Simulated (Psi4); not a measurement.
**HF/aug-cc-pVDZ run of C2H5F (SMILES CCF)**

What is the vertical electron affinity of C2H5F at HF/aug-cc-pVDZ? The job is set up through a Python script.

The calculation is run with Psi4 1.11.

2 further runs of the same task are left out: 2 set aside as unsound or not needed. Runs told in other sessions of the task aren't counted.

**The experiment to reproduce.**

NIST CCCBDB quotes, for the gas: dipole moment 1.96 D.

How close the calculation comes is told below.

**1. The molecule**

C2H5F has 8 atoms, charge 0, and is taken as a singlet. As SMILES, `CCF`. Geometry: relaxed at PBE0-D4/def2-TZVP.

Bond lengths: C1–C2 1.504 Å, C2–F3 1.386 Å, C1–H4 1.093 Å, C1–H5 1.092 Å, C1–H6 1.091 Å, C2–H7 1.094 Å, C2–H8 1.094 Å. Some angles: C1–C2–F3 110.1°, C1–C2–H7 111.6°, C1–C2–H8 111.6°, F3–C2–H7 107.4°, F3–C2–H8 107.4°, C2–C1–H4 109.9°, C2–C1–H5 110.8°, C2–C1–H6 110.8°, H7–C2–H8 108.6°, H4–C1–H5 108.4°.

**2. Energy and forces at HF/aug-cc-pVDZ**

Input file run.py:

```python
import psi4

psi4.set_memory(1600000000)
psi4.set_num_threads(1)
psi4.set_output_file('psi4.out', False)

molecule = psi4.geometry("""
0 1
C
C 1 1.503643
F 2 1.386054 1 110.09735
H 1 1.092988 2 109.86921 3 -179.99878
H 1 1.091561 4 108.36245 2 121.1445
H 1 1.091487 5 108.63345 4 -117.53214
H 2 1.094319 3 107.38351 1 121.66408
H 2 1.094351 7 108.64763 3 -115.84888
units angstrom
symmetry c1
no_reorient
no_com
""")

psi4.set_options({
    'reference': 'rhf',
    'puream': True,
    'e_convergence': 1e-09,
    'd_convergence': 1e-08,
    'scf_type': 'pk',
})

E, wfn = psi4.gradient('scf/aug-cc-pVDZ', return_wfn=True)
psi4.oeprop(wfn, 'WIBERG_LOWDIN_INDICES', 'MAYER_INDICES', 'MULLIKEN_CHARGES', title='SCF')
print('gradient / Eh bohr^-1')
print(E.np.round(6))
print(f'energy = {wfn.energy():.10f} Eh')
```

Launch:

```bash
$ python run.py
```

psi4.out:

```text
[...]
  Running in c1 symmetry.
[...]
  Nuclear repulsion =   79.415965941215816
[...]
  Multiplicity = 1
[...]
  Nalpha       = 13
  Nbeta        = 13
[...]
    Number of basis functions: 114
[...]
   @RHF iter   1:  -178.00950587578865   -5.76460e-01   3.48321e-03 ADIIS/DIIS
[...]
   @RHF iter  11:  -178.10367439401861   -3.72324e-12   3.52936e-09 DIIS
[...]
    Orbital Energies [Eh]
    ---------------------
    Doubly Occupied:
       1A    -26.284668     2A    -11.314480     3A    -11.233582
       4A     -1.588551     5A     -1.037823     6A     -0.863861
       7A     -0.702479     8A     -0.693654     9A     -0.653160
      10A     -0.579147    11A     -0.549488    12A     -0.509422
      13A     -0.494002
[...]
  @RHF Final Energy:  -178.10367439401861
   => Energetics <=
    Nuclear Repulsion Energy =             79.4159659412158163
    One-Electron Energy =                -402.0306443887494652
    Two-Electron Energy =                 144.5110040535150517
    Total Energy =                       -178.1036743940186113
[...]
 Multipole Moments:
 ------------------------------------------------------------------------------------
     Multipole            Electronic (a.u.)      Nuclear  (a.u.)        Total (a.u.)
 ------------------------------------------------------------------------------------
 L = 1.  Multiply by 2.5417464519 to convert [e a0] to [Debye]
 Dipole X            :         -0.0000106            0.0000217            0.0000111
 Dipole Y            :         -3.2677579            4.0207549            0.7529970
 Dipole Z            :          3.5539019           -3.9154307           -0.3615287
 Magnitude           :                                                    0.8352888
[...]
  -Total Gradient:
     Atom            X                  Y                   Z
    ------   -----------------  -----------------  -----------------
       1        0.000056842759     0.001436465846     0.005959181899
       2       -0.000041410641    -0.003591486237    -0.006513617982
       3        0.000005557946    -0.003655918171     0.001155243517
       4       -0.000000768890     0.000775062171    -0.001092483481
       5       -0.001030486790    -0.000421573391    -0.000473063982
       6        0.000988909233    -0.000399356306    -0.000463825774
       7       -0.002780263363     0.002926728626     0.000715950475
       8        0.002801619745     0.002930077462     0.000712615329
[...]
  Mulliken Charges: (a.u.)
   Center  Symbol    Alpha    Beta     Spin     Total
       1     C     2.92539  2.92539  0.00000  0.14922
       2     C     2.59826  2.59826  0.00000  0.80348
       3     F     4.80489  4.80489  0.00000 -0.60978
       4     H     0.50889  0.50889  0.00000 -0.01778
       5     H     0.51853  0.51853  0.00000 -0.03706
       6     H     0.51862  0.51862  0.00000 -0.03723
       7     H     0.56273  0.56273  0.00000 -0.12546
       8     H     0.56269  0.56269  0.00000 -0.12539
   Total alpha = 13.00000, Total beta = 13.00000, Total charge =  0.00000
[...]
```

The script printed:

```text
gradient / Eh bohr^-1
[[ 5.700e-05  1.436e-03  5.959e-03]
 [-4.100e-05 -3.591e-03 -6.514e-03]
 [ 6.000e-06 -3.656e-03  1.155e-03]
 [-1.000e-06  7.750e-04 -1.092e-03]
 [-1.030e-03 -4.220e-04 -4.730e-04]
 [ 9.890e-04 -3.990e-04 -4.640e-04]
 [-2.780e-03  2.927e-03  7.160e-04]
 [ 2.802e-03  2.930e-03  7.130e-04]]
energy = -178.1036743940 Eh
```

Wall time 25 s (1 thread of Intel Xeon Platinum 8259CL at 2.50GHz (Skylake/Cascade Lake), shared host); peak memory 0.52 GiB.

**3. The doublet anion: the energy at UHF/aug-cc-pVDZ**

Input file run.py:

```python
import psi4

psi4.set_memory(1600000000)
psi4.set_num_threads(1)
psi4.core.set_output_file('c2h5f.out', False)

mol = psi4.geometry("""
-1 2
C
C 1 1.503643
F 2 1.386054 1 110.09735
H 1 1.092988 2 109.86921 3 -179.99878
H 1 1.091561 4 108.36245 2 121.1445
H 1 1.091487 5 108.63345 4 -117.53214
H 2 1.094319 3 107.38351 1 121.66408
H 2 1.094351 7 108.64763 3 -115.84888
units angstrom
symmetry c1
""")

psi4.set_options(dict(reference='uhf', puream=True, e_convergence=1e-09, d_convergence=1e-08, scf_type='pk', maxiter=100))

energy_value, wavefunction = psi4.energy('scf/aug-cc-pVDZ', return_wfn=True)
print(f'scf/aug-cc-pVDZ energy: {energy_value:.10f} Eh')
for k, v in sorted(psi4.core.scalar_variables().items()):
    print(f'{k:45s} {v:18.10f}')
```

Launch:

```bash
$ python run.py
```

c2h5f.out:

```text
[...]
  Running in c1 symmetry.
[...]
  Nuclear repulsion =   79.415965941215816
[...]
  Multiplicity = 2
[...]
  Nalpha       = 14
  Nbeta        = 13
[...]
    Number of basis functions: 114
[...]
   @UHF iter   1:  -177.81619577347954   -3.83150e-01   4.45899e-03 ADIIS/DIIS
[...]
   @UHF iter  19:  -178.06895601548325   -1.78773e-11   5.55409e-09 DIIS
[...]
   @S^2 Observed:                7.501441757E-01
[...]
    Orbital Energies [Eh]
    ---------------------
    Alpha Occupied:
       1A    -26.161675     2A    -11.180329     3A    -11.096541
       4A     -1.466348     5A     -0.904335     6A     -0.733555
       7A     -0.575721     8A     -0.568327     9A     -0.527891
      10A     -0.448411    11A     -0.412563    12A     -0.379540
      13A     -0.361467    14A      0.033769
    Alpha Virtual:
      15A      0.133661    16A      0.135213    17A      0.149016
      18A      0.173651    19A      0.216601    20A      0.228353
      21A      0.248662    22A      0.253604    23A      0.269735
      24A      0.281680    25A      0.282916    26A      0.316801
[...]
  @UHF Final Energy:  -178.06895601548325
   => Energetics <=
    Nuclear Repulsion Energy =             79.4159659412158163
    One-Electron Energy =                -405.3803589256483519
    Two-Electron Energy =                 147.8954369689492978
    Total Energy =                       -178.0689560154832520
  UHF NO Occupations:
  HONO-2 :   12  A 1.9999840
  HONO-1 :   13  A 1.9999692
  HONO-0 :   14  A 1.0000000
  LUNO+0 :   15  A 0.0000308
  LUNO+1 :   16  A 0.0000160
[...]
 Multipole Moments:
 ------------------------------------------------------------------------------------
     Multipole            Electronic (a.u.)      Nuclear  (a.u.)        Total (a.u.)
 ------------------------------------------------------------------------------------
 L = 1.  Multiply by 2.5417464519 to convert [e a0] to [Debye]
 Dipole X            :         -0.0000238            0.0000217           -0.0000021
 Dipole Y            :         -7.2781580            4.0207549           -3.2574031
 Dipole Z            :          5.1251000           -3.9154307            1.2096693
 Magnitude           :                                                    3.4747626
[...]
```

The script printed:

```text
scf/aug-cc-pVDZ energy: -178.0689560155 Eh
CURRENT ENERGY                                   -178.0689560155
CURRENT REFERENCE ENERGY                         -178.0689560155
DD SOLVATION ENERGY                                 0.0000000000
HF KINETIC ENERGY                                 177.9828735327
HF POTENTIAL ENERGY                              -356.0518295482
HF TOTAL ENERGY                                  -178.0689560155
HF VIRIAL RATIO                                     2.0004836560
NUCLEAR REPULSION ENERGY                           79.4159659412
ONE-ELECTRON ENERGY                              -405.3803589256
PCM POLARIZATION ENERGY                             0.0000000000
PE ENERGY                                           0.0000000000
SCF ITERATION ENERGY                             -178.0689560155
SCF ITERATIONS                                     19.0000000000
SCF TOTAL ENERGY                                 -178.0689560155
TWO-ELECTRON ENERGY                               147.8954369689
```

Run time: 13 s. Hardware: 1 thread of Intel Xeon Platinum 8259CL at 2.50GHz (Skylake/Cascade Lake), shared host; peak memory 0.52 GiB.

**4. Results**

At HF/aug-cc-pVDZ:

```
                                         quantity          value
                      singlet C2H5F: total energy  -178.10367 Eh
                     singlet C2H5F: dipole moment         2.12 D
                       singlet C2H5F: HOMO energy      -13.44 eV
                       singlet C2H5F: LUMO energy        0.97 eV
                     singlet C2H5F: HOMO–LUMO gap       14.41 eV
          singlet C2H5F: largest force on an atom     0.382 eV/Å
                      doublet anion: total energy  -178.06896 Eh
doublet anion: HOMO energy (highest over α and β)        0.92 eV
 doublet anion: LUMO energy (lowest over α and β)        3.64 eV
                              doublet anion: ⟨S²⟩          0.750
vertical electron affinity (to the doublet anion)      -0.945 eV
```

In words: The anion lies 0.94 eV (91.2 kJ/mol) above the neutral: the electron isn't bound at this level, and such a value depends on the basis. Hartree–Fock misses the correlation that binds many anions. The largest force (singlet C2H5F) is 0.38 eV/Å: the shape isn't a stationary point for this species at this level. Mulliken charges (singlet C2H5F) run from -0.61 on F3 to +0.80 on C2; in a basis this large or diffuse they mean little. At HF/aug-cc-pVDZ: Experiment gives 1.96 D for the dipole moment (NIST CCCBDB), so the computed value is 0.16 D (8 %) too high. The HOMO (doublet anion) lies at positive energy, 0.92 eV: the electron is unbound at this level or held by a compact basis; values depend on the basis.
